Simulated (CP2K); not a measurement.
# CH3N (methanimine): BLYP-D3(BJ)/DZVP-MOLOPT-SR-GTH (core potential)

What is the vertical ionisation energy of CH3N (methanimine) at BLYP-D3(BJ)/DZVP-MOLOPT-SR-GTH (core potential)? 

The results are computed with CP2K 2026.2.

2 further runs of the same task are left out: 1 that didn't finish, 1 set aside as unsound or not needed.

**What was measured.**

From NIST CCCBDB, for the gas: dipole moment 2 D.

How close the calculation comes is told below.

### Step 1. The structure to begin with

CH3N has 5 atoms, charge 0, and is taken as a singlet. As SMILES, `C=N`. The coordinates come from a PBE0-D4/def2-TZVP relaxation.

Bond lengths: C1–N2 1.261 Å, C1–H3 1.096 Å, C1–H4 1.092 Å, N2–H5 1.021 Å. Angles: C1–N2–H5 111.0°, N2–C1–H3 124.9°, N2–C1–H4 118.8°, H3–C1–H4 116.3°.

### Step 2. A single-point energy at BLYP-D3(BJ)/DZVP-MOLOPT-SR-GTH (core potential)

The input, run.inp:

```
&GLOBAL
   PROJECT run
   RUN_TYPE ENERGY
   PRINT_LEVEL MEDIUM
&END GLOBAL
&FORCE_EVAL
   METHOD Quickstep
   &DFT
      BASIS_SET_FILE_NAME BASIS_MOLOPT
      POTENTIAL_FILE_NAME GTH_POTENTIALS
      CHARGE 0
      MULTIPLICITY 1
      &QS
         METHOD GPW
         EPS_DEFAULT 1.0E-10
      &END QS
      &MGRID
         CUTOFF 400
         REL_CUTOFF 50
         NGRIDS 4
      &END MGRID
      &POISSON
         PERIODIC NONE
         POISSON_SOLVER MULTIPOLE
      &END POISSON
      &SCF
         SCF_GUESS ATOMIC
         EPS_SCF 1.0E-06
         MAX_SCF 50
         &OT ON
            MINIMIZER CG
            PRECONDITIONER FULL_ALL
         &END OT
         &OUTER_SCF
            EPS_SCF 1.0E-06
            MAX_SCF 8
         &END OUTER_SCF
      &END SCF
      &XC
         &XC_FUNCTIONAL BLYP
         &END XC_FUNCTIONAL
         &VDW_POTENTIAL
            POTENTIAL_TYPE PAIR_POTENTIAL
            &PAIR_POTENTIAL
               TYPE DFTD3(BJ)
               PARAMETER_FILE_NAME dftd3.dat
               REFERENCE_FUNCTIONAL BLYP
               R_CUTOFF 15
            &END PAIR_POTENTIAL
         &END VDW_POTENTIAL
      &END XC
      &PRINT
         &MOMENTS
            PERIODIC F
            REFERENCE COM
            MAX_MOMENT 1
         &END MOMENTS
         &MO_CUBES
            NLUMO 1
            NHOMO -1
            WRITE_CUBE F
         &END MO_CUBES
         &HIRSHFELD OFF
         &END HIRSHFELD
      &END PRINT
   &END DFT
   &SUBSYS
      &CELL
         ABC [angstrom] 8.7 9.8 7.6
         PERIODIC NONE
      &END CELL
      &COORD
         C     -0.037200    -0.386500     0.038000
         N      0.623200     0.654300    -0.225900
         H     -1.090200    -0.400600     0.342700
         H      0.457500    -1.356900    -0.036200
         H      0.046700     1.489800    -0.118600
      &END COORD
      &TOPOLOGY
         &CENTER_COORDINATES
         &END CENTER_COORDINATES
      &END TOPOLOGY
      &KIND C
         BASIS_SET DZVP-MOLOPT-SR-GTH-q4
         POTENTIAL GTH-BLYP-q4
      &END KIND
      &KIND N
         BASIS_SET DZVP-MOLOPT-SR-GTH-q5
         POTENTIAL GTH-BLYP-q5
      &END KIND
      &KIND H
         BASIS_SET DZVP-MOLOPT-SR-GTH-q1
         POTENTIAL GTH-BLYP-q1
      &END KIND
   &END SUBSYS
&END FORCE_EVAL
```

Started as:

```console
OMP_NUM_THREADS=1 cp2k.psmp run.inp > run.out
```

What it wrote, shortened:

```text
CP2K| version string:                                       CP2K version 2026.2
[...]
 GLOBAL| Method name                                                        CP2K
[...]
 GLOBAL| Run type                                                         ENERGY
[...]
 DFT| Spin restricted Kohn-Sham (RKS) calculation                            RKS
 DFT| Multiplicity                                                             1
[...]
 DFT| Charge                                                                   0
[...]
 FUNCTIONAL| BECKE88:
 FUNCTIONAL| LYP:
[...]
 QS| Method:                                                                 GPW
[...]
 QS| Density cutoff [a.u.]:                                                200.0
[...]
 QS| Relative density cutoff [a.u.]:                                        25.0
[...]
                             - Atoms:                                          5
[...]
                             - Spherical basis functions:                     41
[...]
 Number of electrons:                                                         12
[...]
     1 OT CG       0.15E+00    0.6     0.18719826       -16.6099730580 -1.66E+01
[...]
    15 OT CG       0.13E+00    0.6     0.00000061       -17.3483360728 -7.00E-11
  *** SCF run converged in    15 steps ***
[...]
  Overlap energy of the core charge distribution:               0.00000116222802
  Self energy of the core charge distribution:                -42.51381532090766
  Core Hamiltonian energy:                                     12.99635723174003
  Hartree energy:                                              17.44344044657070
  Exchange-correlation energy:                                 -5.27070321525074
  Dispersion energy:                                           -0.00361637715440
  Total energy:                                               -17.34833607277404
[...]
                     Mulliken Population Analysis
 #  Atom  Element  Kind  Atomic population                           Net charge
       1     C        1          3.961973                              0.038027
       2     N        2          5.244953                             -0.244953
       3     H        3          0.951478                              0.048522
       4     H        3          0.944773                              0.055227
       5     H        3          0.896822                              0.103178
 # Total charge                             12.000000                  0.000000
[...]
  Dipole moment [Debye]
    X= -0.1861253E+01 Y= -0.4058469E+00 Z=  0.5694597E+00  Total=      1.9882805
[...]
 HOMO - LUMO gap [eV] :    4.771009
 ENERGY| Total FORCE_EVAL ( QS ) energy [hartree]            -17.348336072774039
[...]
```

Wall time 16 s (1 thread of Arm Neoverse V1, shared host); peak memory 0.59 GiB.

### Step 3. The doublet cation, same level

The input, molecule.xyz:

```xyz
5

C     -0.037200    -0.386500     0.038000
N      0.623200     0.654300    -0.225900
H     -1.090200    -0.400600     0.342700
H      0.457500    -1.356900    -0.036200
H      0.046700     1.489800    -0.118600
```

The input, run.inp:

```
&GLOBAL
 PROJECT run
 RUN_TYPE ENERGY
 PRINT_LEVEL MEDIUM
&END GLOBAL

&FORCE_EVAL
 METHOD QS
 &DFT
  BASIS_SET_FILE_NAME BASIS_MOLOPT
  POTENTIAL_FILE_NAME GTH_POTENTIALS
  CHARGE 1
  MULTIPLICITY 2
  UKS T
  &QS
   METHOD GPW
   EPS_DEFAULT 1.0E-10
  &END QS
  &MGRID
   CUTOFF 400
   REL_CUTOFF 50
   NGRIDS 4
  &END MGRID
  # isolated system
  &POISSON
   PERIODIC NONE
   POISSON_SOLVER MULTIPOLE
  &END POISSON
  &SCF
   SCF_GUESS ATOMIC
   EPS_SCF 1.0E-06
   MAX_SCF 50
   &OT
    MINIMIZER DIIS
    PRECONDITIONER FULL_ALL
   &END OT
   &OUTER_SCF
    EPS_SCF 1.0E-06
    MAX_SCF 5
   &END OUTER_SCF
  &END SCF
  # functional
  &XC
   &XC_FUNCTIONAL BLYP
   &END XC_FUNCTIONAL
   &VDW_POTENTIAL
    POTENTIAL_TYPE PAIR_POTENTIAL
    &PAIR_POTENTIAL
     TYPE DFTD3(BJ)
     PARAMETER_FILE_NAME dftd3.dat
     REFERENCE_FUNCTIONAL BLYP
     R_CUTOFF 15
    &END PAIR_POTENTIAL
   &END VDW_POTENTIAL
  &END XC
  # extra output
  &PRINT
   &MOMENTS
    PERIODIC F
    REFERENCE COM
    MAX_MOMENT 1
   &END MOMENTS
   &MO_CUBES
    NLUMO 1
    NHOMO -1
    WRITE_CUBE F
   &END MO_CUBES
   &HIRSHFELD OFF
   &END HIRSHFELD
  &END PRINT
 &END DFT
 # atoms, cell and kinds
 &SUBSYS
  &CELL
   ABC 8.7 9.8 7.6
   PERIODIC NONE
  &END CELL
  &TOPOLOGY
   COORD_FILE_NAME molecule.xyz
   COORD_FILE_FORMAT XYZ
   &CENTER_COORDINATES
   &END CENTER_COORDINATES
  &END TOPOLOGY
  &KIND C
   BASIS_SET DZVP-MOLOPT-SR-GTH-q4
   POTENTIAL GTH-BLYP-q4
  &END KIND
  &KIND N
   BASIS_SET DZVP-MOLOPT-SR-GTH-q5
   POTENTIAL GTH-BLYP-q5
  &END KIND
  &KIND H
   BASIS_SET DZVP-MOLOPT-SR-GTH-q1
   POTENTIAL GTH-BLYP-q1
  &END KIND
 &END SUBSYS
&END FORCE_EVAL
```

Started as:

```console
OMP_NUM_THREADS=1 cp2k.psmp run.inp > run.out
```

What it wrote, shortened:

```text
CP2K| version string:                                       CP2K version 2026.2
[...]
 GLOBAL| Method name                                                        CP2K
[...]
 GLOBAL| Run type                                                         ENERGY
[...]
 DFT| Spin unrestricted (spin-polarized) Kohn-Sham calculation               UKS
 DFT| Multiplicity                                                             2
[...]
 DFT| Charge                                                                   1
[...]
 FUNCTIONAL| BECKE88:
 FUNCTIONAL| LYP:
[...]
 QS| Method:                                                                 GPW
[...]
 QS| Density cutoff [a.u.]:                                                200.0
[...]
 QS| Relative density cutoff [a.u.]:                                        25.0
[...]
                             - Atoms:                                          5
[...]
                             - Spherical basis functions:                     41
[...]
 Number of electrons:                                                          6
[...]
     1 OT DIIS     0.15E+00    1.1     0.10592990       -16.1069181959 -1.61E+01
[...]
    23 OT DIIS     0.15E+00    1.2     0.00000073       -16.9700950001 -2.09E-10
  *** SCF run converged in    23 steps ***
[...]
  Overlap energy of the core charge distribution:               0.00000116222802
  Self energy of the core charge distribution:                -42.51381532090766
  Core Hamiltonian energy:                                     12.60911519816451
  Hartree energy:                                              17.86783957952411
  Exchange-correlation energy:                                 -4.92961924196152
  Dispersion energy:                                           -0.00361637715440
  Total energy:                                               -16.97009500010693
[...]
  Dipole moment [Debye]
    X= -0.1620159E+01 Y= -0.3134169E+00 Z=  0.4896105E+00  Total=      1.7212969
[...]
 HOMO - LUMO gap [eV] :    2.560724
 ENERGY| Total FORCE_EVAL ( QS ) energy [hartree]            -16.970095000106930
[...]
```

Wall time 29 s (1 thread of Arm Neoverse V1, shared host); peak memory 0.73 GiB.

### Step 4. What came out

Level: BLYP-D3(BJ)/DZVP-MOLOPT-SR-GTH (core potential).

| quantity | value |
| --- | --- |
| singlet CH3N: total energy | -17.34834 Eh |
| singlet CH3N: dipole moment | 1.99 D |
| singlet CH3N: HOMO energy | -6.05 eV |
| singlet CH3N: LUMO energy | -1.28 eV |
| singlet CH3N: HOMO–LUMO gap | 4.77 eV |
| singlet CH3N: dispersion energy | -9.49 kJ/mol |
| doublet cation: total energy | -16.97010 Eh |
| doublet cation: HOMO energy (highest over α and β) | -16.81 eV |
| doublet cation: LUMO energy (lowest over α and β) | -14.41 eV |
| doublet cation: dispersion energy | -9.49 kJ/mol |
| doublet cation: ⟨S²⟩ | 0.758 |
| vertical ionisation energy (to the doublet cation) | 10.292 eV |

The vertical ionisation energy comes to 10.29 eV (237 kcal/mol). −ε(HOMO) before ionisation, 6.05 eV, is 4.24 eV below this ionisation energy. At BLYP-D3(BJ)/DZVP-MOLOPT-SR-GTH: Experiment gives 2.00 D for the dipole moment (NIST CCCBDB), so the computed value is 0.01 D (0.6 %) too low.
